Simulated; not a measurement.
# Al₂H (doublet): from Hartree-Fock to the top rungs at distance Al1–Al2 = 2.934 Å, cc-pVDZ

How much of the correlation energy of Al₂H (doublet) does each wave-function method recover here?

The runs use an electronic-structure code, Gaussian basis; cc-pVDZ, core rule «outside noble gas», up to 10 orbitals frozen.

The runs, in order: UHF; CCSD(T) on ROHF; CCSD(T) on UHF; BCCD(T) on ROHF; CISD; CCSDT(Q) on ROHF; CCSDT(Q) on UHF; CCSDTQ on ROHF; CCSDTQ on UHF; CASSCF and MRCISD+Q, 3 electrons in 3 orbitals; CASSCF and NEVPT2, 3 electrons in 3 orbitals; CASSCF and MRCISD+Q, 7 electrons in 9 orbitals; CASSCF and NEVPT2, 7 electrons in 9 orbitals; Full CI.

## 1. The system

The geometry derives from a PBE0/def2-TZVP stationary point (not a proven minimum). One bond is set to the value named and the two fragments are kept rigid.

3 atoms, charge 0, spin multiplicity 2.

Atoms are counted from 1 here; the program's logs count them from 0.

Bond lengths: Al1–H3 1.619 Å.

In the tables R marks a restricted open-shell determinant and U an unrestricted one; 'valence' is the active space of 7 electrons in 9 orbitals; 'pair' is the active space of 3 electrons in 3 orbitals; energies count from the table's Hartree-Fock row.

## 2. UHF

Contents of in.yaml:

```yaml
crystal:
  periodic: [false, false, false]
  atoms:
    - {symbol: Al, position_ang: [0.000000, 0.000000, 0.438257]}
    - {symbol: Al, position_ang: [0.000000, 0.000000, -2.495743]}
    - {symbol: H, position_ang: [0.000000, 0.000000, 2.057487]}
basis:
  gaussian: {orbitals: cc-pVDZ}
magnetization: {spin_polarized: true, initial_magnetization: 1}
hamiltonian: {xc: hf}
output: {orbitals: {seedname: orbitals}}
```

Launch:

```console
> dft run in.yaml --threads 1 --pin off --events-out ev --progress --plain --max-ram 2816MiB --backend cpu
```

The program printed:

```text
Functional definition: HF
  name "HF"
  cite "Fock, Z. Phys. 61, 126 (1930) doi:10.1007/BF01340294"
  parent pbe
  exchange = exact_x
  correlation = 0
406 factors; integrals over basis functions are off by at most 1.0e-3 eV
mean field evaluation 1: about -13178.9533 eV, gradient 5.6e0 eV
mean field evaluation 2: about -13178.9543 eV, gradient 5.6e0 eV
mean field evaluation 4: about -13179.5814 eV, gradient 6.4e-1 eV
mean field evaluation 8: about -13179.5961 eV, gradient 7.3e-4 eV
mean field evaluation 16: about -13179.5967 eV, gradient 5.0e-2 eV
mean field evaluation 32: about -13179.5960 eV, gradient 3.2e-2 eV
mean field evaluation 64: about -13178.4856 eV, gradient 4.0e0 eV
mean field evaluation 96: about -13176.9432 eV, gradient 7.4e0 eV
mean field evaluation 128: about -13179.5961 eV, gradient 4.8e-3 eV
mean field evaluation 160: about -13179.5957 eV, gradient 3.4e-2 eV
mean field -13179.59683292 eV, -484.3412501584 hartree, gradient 8.0e-6 eV, S^2 0.827708; 3 other end points of the search recorded, 0 dependent functions left out
reference -13179.59683292 eV, -484.3412501584 hartree; 14, 13 occupied and 27, 28 virtual orbitals, 406 factors
Total energy: -13179.59683292 eV, -484.3412501584 hartree
```

It took 0.85 s on 1 thread of AMD EPYC 7R13, shared host.

From the report: ⟨S²⟩ of the determinant 0.828 (pure doublet: 0.75).

## 3. CCSD(T) on ROHF

in.yaml, as its differences from that of step 2:

```diff
@@ -8,4 +8,3 @@
   gaussian: {orbitals: cc-pVDZ}
-magnetization: {spin_polarized: true, initial_magnetization: 1}
-hamiltonian: {xc: hf}
-output: {orbitals: {seedname: orbitals}}
+magnetization: {spin_polarized: false, initial_magnetization: 1}
+correlation: {method: ccsd_t, electrons: outside_noble_gas}
```

Launched as before.

The program printed, cut to the lines that bear on the results:

```text
Functional definition: HF
  name "HF"
  cite "Fock, Z. Phys. 61, 126 (1930) doi:10.1007/BF01340294"
  parent pbe
[...]
406 factors; integrals over basis functions are off by at most 1.0e-3 eV
[...]
mean field -13179.53459100 eV, -484.3389628099 hartree, gradient 1.1e-6 eV, S^2 0.750000; 7 other end points of the search recorded, 0 dependent functions left out
[...]
determinant -13179.53459100 eV, -484.3389628099 hartree, with singles and doubles -13183.09706719 eV, -484.4698813950 hartree
determinant -13177.57704213 eV, -484.2670242157 hartree, with singles and doubles -13181.39411966 eV, -484.4072992277 hartree
determinant -13177.55695178 eV, -484.2662859089 hartree, with singles and doubles -13181.32329240 eV, -484.4046963737 hartree
determinant -13177.07663164 eV, -484.2486344694 hartree, with singles and doubles -13181.04187378 eV, -484.3943544304 hartree
10 core orbitals not correlated: weight in the atoms' cores, before any rotation towards them, 1.000 or more for the frozen orbitals, at most 0.000 for the correlated occupied ones
reference -13179.53459100 eV, -484.3389628099 hartree; 4, 3 occupied and 27, 28 virtual orbitals, 406 factors
second order -2.62574927 eV of doubles, -0.02829677 eV of singles
cycle   1  -3.56223059 eV  change    2.5e-4 eV  update   4.4e-4
[...]
cycle   8  -3.56210943 eV  change    6.1e-6 eV  update   3.2e-6
perturbative correction -0.13689904 eV, -0.0050309470 hartree
Total energy: -13183.23359947 eV, -484.4748988638 hartree
```

It took 2.4 s on 1 thread of AMD EPYC 7R13, shared host.

From the report: correlation -3.6990 eV; T1 0.022; largest double amplitude 0.09.

## 4. CCSD(T) on UHF

in.yaml, as its differences from that of step 3:

```diff
@@ -8,3 +8,3 @@
   gaussian: {orbitals: cc-pVDZ}
-magnetization: {spin_polarized: false, initial_magnetization: 1}
+magnetization: {spin_polarized: true, initial_magnetization: 1}
 correlation: {method: ccsd_t, electrons: outside_noble_gas}
```

Same command.

The program printed, cut to the lines that bear on the results:

```text
Functional definition: HF
  name "HF"
  cite "Fock, Z. Phys. 61, 126 (1930) doi:10.1007/BF01340294"
  parent pbe
[...]
406 factors; integrals over basis functions are off by at most 1.0e-3 eV
[...]
mean field -13179.59683292 eV, -484.3412501584 hartree, gradient 2.5e-6 eV, S^2 0.827708; 20 other end points of the search recorded, 0 dependent functions left out
determinant -13179.59683292 eV, -484.3412501584 hartree, with singles and doubles -13183.09382823 eV, -484.4697623656 hartree
determinant -13177.96263522 eV, -484.2811945004 hartree, with singles and doubles -13181.41002742 eV, -484.4078838269 hartree
determinant -13177.86149716 eV, -484.2774777453 hartree, with singles and doubles -13181.29005759 eV, -484.4034750170 hartree
determinant -13177.69135495 eV, -484.2712251344 hartree, with singles and doubles -13181.32712732 eV, -484.4048373045 hartree
[...]
determinant -13176.31517478 eV, -484.2206514459 hartree, with singles and doubles -13179.56920997 eV, -484.3402350335 hartree
determinant -13179.59608547 eV, -484.3412226901 hartree, with singles and doubles -13183.09843501 eV, -484.4699316616 hartree
determinant -13179.59683292 eV, -484.3412501584 hartree, with singles and doubles -13183.09705407 eV, -484.4698809128 hartree
determinant -13179.59608547 eV, -484.3412226901 hartree, with singles and doubles -13183.09830459 eV, -484.4699268687 hartree
10 core orbitals not correlated: weight in the atoms' cores, before any rotation towards them, 1.000 or more for the frozen orbitals, at most 0.000 for the correlated occupied ones
reference -13179.59608547 eV, -484.3412226901 hartree; 4, 3 occupied and 27, 28 virtual orbitals, 406 factors
second order -2.57809029 eV of doubles, -0.00000000 eV of singles
cycle   1  -3.50222039 eV  change   -1.3e-6 eV  update   1.1e-6
perturbative correction -0.13490177 eV, -0.0049575487 hartree
Total energy: -13183.23320764 eV, -484.4748844642 hartree
```

Run time: 3.9 s. Hardware: 1 thread of AMD EPYC 7R13, shared host.

From the report: ⟨S²⟩ of the determinant 0.777 (pure doublet: 0.75); correlation -3.6371 eV; T1 0.025; largest double amplitude 0.09.

## 5. BCCD(T) on ROHF

in.yaml, as its differences from that of step 4:

```diff
@@ -8,3 +8,3 @@
   gaussian: {orbitals: cc-pVDZ}
-magnetization: {spin_polarized: true, initial_magnetization: 1}
-correlation: {method: ccsd_t, electrons: outside_noble_gas}
+magnetization: {spin_polarized: false, initial_magnetization: 1}
+correlation: {method: bccd_t, electrons: outside_noble_gas}
```

Same command.

The program printed, cut to the lines that bear on the results:

```text
Functional definition: HF
  name "HF"
  cite "Fock, Z. Phys. 61, 126 (1930) doi:10.1007/BF01340294"
  parent pbe
[...]
406 factors; integrals over basis functions are off by at most 1.0e-3 eV
[...]
mean field -13179.53459100 eV, -484.3389628099 hartree, gradient 1.1e-6 eV, S^2 0.750000; 7 other end points of the search recorded, 0 dependent functions left out
[...]
determinant -13179.53459100 eV, -484.3389628099 hartree, with singles and doubles -13183.09706719 eV, -484.4698813950 hartree
determinant -13177.57704213 eV, -484.2670242157 hartree, with singles and doubles -13181.39411966 eV, -484.4072992277 hartree
determinant -13177.55695178 eV, -484.2662859089 hartree, with singles and doubles -13181.32329240 eV, -484.4046963737 hartree
determinant -13177.07663164 eV, -484.2486344694 hartree, with singles and doubles -13181.04187378 eV, -484.3943544304 hartree
10 core orbitals not correlated: weight in the atoms' cores, before any rotation towards them, 1.000 or more for the frozen orbitals, at most 0.000 for the correlated occupied ones
reference -13179.53459100 eV, -484.3389628099 hartree; 4, 3 occupied and 27, 28 virtual orbitals, 406 factors
second order -2.62574927 eV of doubles, -0.02829677 eV of singles
cycle   1  -3.56093573 eV  change    1.5e-3 eV  update   3.9e-3
[...]
cycle  10  -3.55888137 eV  change    1.1e-6 eV  update   6.7e-6
perturbative correction -0.14025880 eV, -0.0051544159 hartree
Total energy: -13183.23373118 eV, -484.4749037039 hartree
```

Run time: 2 s. Hardware: 1 thread of AMD EPYC 7R13, shared host.

From the report: correlation -3.6991 eV; largest double amplitude 0.09.

## 6. CISD

in.yaml, as its differences from that of step 5:

```diff
@@ -9,2 +9,2 @@
 magnetization: {spin_polarized: false, initial_magnetization: 1}
-correlation: {method: bccd_t, electrons: outside_noble_gas}
+correlation: {active_space: {ras: {orbitals: [3, 1, 27], electrons: 7, max_holes: 2, max_particles: 2}, fixed_orbitals: true}}
```

Same command.

The program printed:

```text
Functional definition: HF
  name "HF"
  cite "Fock, Z. Phys. 61, 126 (1930) doi:10.1007/BF01340294"
  parent pbe
  exchange = exact_x
  correlation = 0
406 factors; integrals over basis functions are off by at most 1.0e-3 eV
mean field evaluation 1: about -13178.9568 eV, gradient 7.2e0 eV
mean field evaluation 2: about -13178.9578 eV, gradient 7.2e0 eV
mean field evaluation 4: about -13179.5237 eV, gradient 8.5e-1 eV
mean field evaluation 8: about -13179.5346 eV, gradient 8.7e-3 eV
mean field evaluation 16: about -13179.5346 eV, gradient 1.8e-4 eV
mean field -13179.53459100 eV, -484.3389628099 hartree, gradient 1.1e-6 eV, S^2 0.750000; 4 other end points of the search recorded, 0 dependent functions left out
reference -13179.53459100 eV, -484.3389628099 hartree; 14, 13 occupied and 27, 28 virtual orbitals, 406 factors
state -13182.85044898 eV, -484.4608183429 hartree
Total energy: -13182.85044898 eV, -484.4608183429 hartree
```

Run time: 0.76 s. Hardware: 1 thread of AMD EPYC 7R13, shared host.

From the report: 5,302 determinants.

## 7. CCSDT(Q) on ROHF

in.yaml, as its differences from that of step 6:

```diff
@@ -9,2 +9,2 @@
 magnetization: {spin_polarized: false, initial_magnetization: 1}
-correlation: {active_space: {ras: {orbitals: [3, 1, 27], electrons: 7, max_holes: 2, max_particles: 2}, fixed_orbitals: true}}
+correlation: {method: ccsdt_q, electrons: outside_noble_gas}
```

Launched as before.

The program printed, cut to the lines that bear on the results:

```text
Functional definition: HF
  name "HF"
  cite "Fock, Z. Phys. 61, 126 (1930) doi:10.1007/BF01340294"
  parent pbe
[...]
743 factors; integrals over basis functions are off by at most 2.0e-7 eV
[...]
mean field -13179.53460599 eV, -484.3389633606 hartree, gradient 1.0e-6 eV, S^2 0.750000; 7 other end points of the search recorded, 0 dependent functions left out
[...]
determinant -13179.53460599 eV, -484.3389633606 hartree, with singles and doubles -13183.09709178 eV, -484.4698822988 hartree
determinant -13177.57705449 eV, -484.2670246698 hartree, with singles and doubles -13181.39414537 eV, -484.4073001723 hartree
determinant -13177.55697104 eV, -484.2662866168 hartree, with singles and doubles -13181.32332755 eV, -484.4046976655 hartree
determinant -13177.07663839 eV, -484.2486347174 hartree, with singles and doubles -13181.04190218 eV, -484.3943554741 hartree
10 core orbitals not correlated: weight in the atoms' cores, before any rotation towards them, 1.000 or more for the frozen orbitals, at most 0.000 for the correlated occupied ones
reference -13179.53460599 eV, -484.3389633606 hartree; 4, 3 occupied and 27, 28 virtual orbitals, 743 factors
second order -2.62578653 eV of doubles, -0.02829684 eV of singles
cycle   1  -3.26605924 eV  change   -6.1e-1 eV  update   9.4e-2
[...]
cycle  20  -3.74647387 eV  change   -3.8e-7 eV  update   2.3e-7
perturbative correction -0.00822760 eV, -0.0003023586 hartree
Total energy: -13183.28930745 eV, -484.4769460944 hartree
```

Wall time 6 s (1 thread of AMD EPYC 7R13, shared host).

From the report: correlation -3.7547 eV; T1 0.023; largest double amplitude 0.12.

## 8. CCSDT(Q) on UHF

in.yaml, as its differences from that of step 7:

```diff
@@ -8,3 +8,3 @@
   gaussian: {orbitals: cc-pVDZ}
-magnetization: {spin_polarized: false, initial_magnetization: 1}
+magnetization: {spin_polarized: true, initial_magnetization: 1}
 correlation: {method: ccsdt_q, electrons: outside_noble_gas}
```

Same command.

The program printed, cut to the lines that bear on the results:

```text
Functional definition: HF
  name "HF"
  cite "Fock, Z. Phys. 61, 126 (1930) doi:10.1007/BF01340294"
  parent pbe
[...]
743 factors; integrals over basis functions are off by at most 2.0e-7 eV
[...]
mean field -13179.59684908 eV, -484.3412507522 hartree, gradient 2.8e-6 eV, S^2 0.827724; 20 other end points of the search recorded, 0 dependent functions left out
determinant -13179.59684908 eV, -484.3412507522 hartree, with singles and doubles -13183.09385237 eV, -484.4697632526 hartree
determinant -13177.96266046 eV, -484.2811954279 hartree, with singles and doubles -13181.41004590 eV, -484.4078845062 hartree
determinant -13177.86152940 eV, -484.2774789302 hartree, with singles and doubles -13181.29007919 eV, -484.4034758108 hartree
determinant -13177.69137532 eV, -484.2712258829 hartree, with singles and doubles -13181.32716348 eV, -484.4048386335 hartree
[...]
determinant -13179.59610120 eV, -484.3412232680 hartree, with singles and doubles -13183.09845982 eV, -484.4699325734 hartree
determinant -13179.59684908 eV, -484.3412507522 hartree, with singles and doubles -13183.09707878 eV, -484.4698818211 hartree
determinant -13179.59610120 eV, -484.3412232680 hartree, with singles and doubles -13183.09832927 eV, -484.4699277756 hartree
10 core orbitals not correlated: weight in the atoms' cores, before any rotation towards them, 1.000 or more for the frozen orbitals, at most 0.000 for the correlated occupied ones
reference -13179.59610120 eV, -484.3412232680 hartree; 4, 3 occupied and 27, 28 virtual orbitals, 743 factors
second order -2.57812578 eV of doubles, -0.00000000 eV of singles
cycle   1  -3.18604033 eV  change   -6.1e-1 eV  update   9.5e-2
[...]
cycle  20  -3.68509867 eV  change   -5.2e-7 eV  update   2.9e-7
perturbative correction -0.00828254 eV, -0.0003043778 hartree
Total energy: -13183.28948241 eV, -484.4769525240 hartree
```

It took 9.5 s on 1 thread of AMD EPYC 7R13, shared host.

From the report: ⟨S²⟩ of the determinant 0.777 (pure doublet: 0.75); correlation -3.6934 eV; T1 0.027; largest double amplitude 0.12.

## 9. CCSDTQ on ROHF

in.yaml, as its differences from that of step 8:

```diff
@@ -8,3 +8,3 @@
   gaussian: {orbitals: cc-pVDZ}
-magnetization: {spin_polarized: true, initial_magnetization: 1}
-correlation: {method: ccsdt_q, electrons: outside_noble_gas}
+magnetization: {spin_polarized: false, initial_magnetization: 1}
+correlation: {method: ccsdtq, electrons: outside_noble_gas}
```

Launch:

```console
> dft run in.yaml --threads 2 --pin off --events-out ev --progress --plain --max-ram 16896MiB --backend cuda --devices 0, --max-vram 18GiB
```

The program printed, cut to the lines that bear on the results:

```text
Functional definition: HF
  name "HF"
  cite "Fock, Z. Phys. 61, 126 (1930) doi:10.1007/BF01340294"
  parent pbe
[...]
743 factors; integrals over basis functions are off by at most 2.0e-7 eV
[...]
mean field -13179.53460599 eV, -484.3389633606 hartree, gradient 1.0e-6 eV, S^2 0.750000; 7 other end points of the search recorded, 0 dependent functions left out
[...]
determinant -13179.53460599 eV, -484.3389633606 hartree, with singles and doubles -13183.09709055 eV, -484.4698822536 hartree
determinant -13177.57705449 eV, -484.2670246698 hartree, with singles and doubles -13181.39414444 eV, -484.4073001383 hartree
determinant -13177.55697104 eV, -484.2662866168 hartree, with singles and doubles -13181.32332645 eV, -484.4046976250 hartree
determinant -13177.07663839 eV, -484.2486347175 hartree, with singles and doubles -13181.04189538 eV, -484.3943552243 hartree
10 core orbitals not correlated: weight in the atoms' cores, before any rotation towards them, 1.000 or more for the frozen orbitals, at most 0.000 for the correlated occupied ones
reference -13179.53460599 eV, -484.3389633606 hartree; 4, 3 occupied and 27, 28 virtual orbitals, 743 factors
second order -2.62578653 eV of doubles, -0.02829684 eV of singles
cycle   1  -3.26606075 eV  change   -6.1e-1 eV  update   9.4e-2
[...]
cycle  21  -3.75656940 eV  change   -1.8e-7 eV  update   3.2e-7
Total energy: -13183.29117539 eV, -484.4770147399 hartree
```

Run time: 10 s. Hardware: 1 × H100 (card shared with other runs) with 2 threads of AMD EPYC 7R13, shared host; peak host memory 0.85 GiB.

From the report: correlation -3.7566 eV; T1 0.023; largest double amplitude 0.12.

## 10. CCSDTQ on UHF

in.yaml, as its differences from that of step 9:

```diff
@@ -8,3 +8,3 @@
   gaussian: {orbitals: cc-pVDZ}
-magnetization: {spin_polarized: false, initial_magnetization: 1}
+magnetization: {spin_polarized: true, initial_magnetization: 1}
 correlation: {method: ccsdtq, electrons: outside_noble_gas}
```

Launched as before.

The program printed, cut to the lines that bear on the results:

```text
Functional definition: HF
  name "HF"
  cite "Fock, Z. Phys. 61, 126 (1930) doi:10.1007/BF01340294"
  parent pbe
[...]
743 factors; integrals over basis functions are off by at most 2.0e-7 eV
[...]
mean field -13179.59684908 eV, -484.3412507522 hartree, gradient 2.7e-6 eV, S^2 0.827724; 20 other end points of the search recorded, 0 dependent functions left out
determinant -13179.59684908 eV, -484.3412507522 hartree, with singles and doubles -13183.09385073 eV, -484.4697631924 hartree
determinant -13177.96266046 eV, -484.2811954279 hartree, with singles and doubles -13181.41004503 eV, -484.4078844743 hartree
determinant -13177.86152940 eV, -484.2774789302 hartree, with singles and doubles -13181.29007740 eV, -484.4034757451 hartree
determinant -13177.69137532 eV, -484.2712258829 hartree, with singles and doubles -13181.32716123 eV, -484.4048385508 hartree
[...]
determinant -13176.31519759 eV, -484.2206522841 hartree, with singles and doubles -13179.56923972 eV, -484.3402361268 hartree
determinant -13179.59610120 eV, -484.3412232680 hartree, with singles and doubles -13183.09845899 eV, -484.4699325429 hartree
determinant -13179.59684908 eV, -484.3412507522 hartree, with singles and doubles -13183.09707735 eV, -484.4698817683 hartree
determinant -13179.59610120 eV, -484.3412232680 hartree, with singles and doubles -13183.09832800 eV, -484.4699277291 hartree
10 core orbitals not correlated: weight in the atoms' cores, before any rotation towards them, 1.000 or more for the frozen orbitals, at most 0.000 for the correlated occupied ones
reference -13179.59610120 eV, -484.3412232680 hartree; 4, 3 occupied and 27, 28 virtual orbitals, 743 factors
second order -2.57812578 eV of doubles, -0.00000000 eV of singles
cycle   1  -3.18604182 eV  change   -6.1e-1 eV  update   9.5e-2
[...]
cycle  21  -3.69509957 eV  change   -8.8e-8 eV  update   3.6e-7
Total energy: -13183.29120077 eV, -484.4770156726 hartree
```

It took 13 s on 1 × H100 (card shared with other runs) with 2 threads of AMD EPYC 7R13, shared host; peak host memory 0.87 GiB.

From the report: ⟨S²⟩ of the determinant 0.777 (pure doublet: 0.75); correlation -3.6951 eV; T1 0.027; largest double amplitude 0.12.

(Part 1 of 2 ends here.)
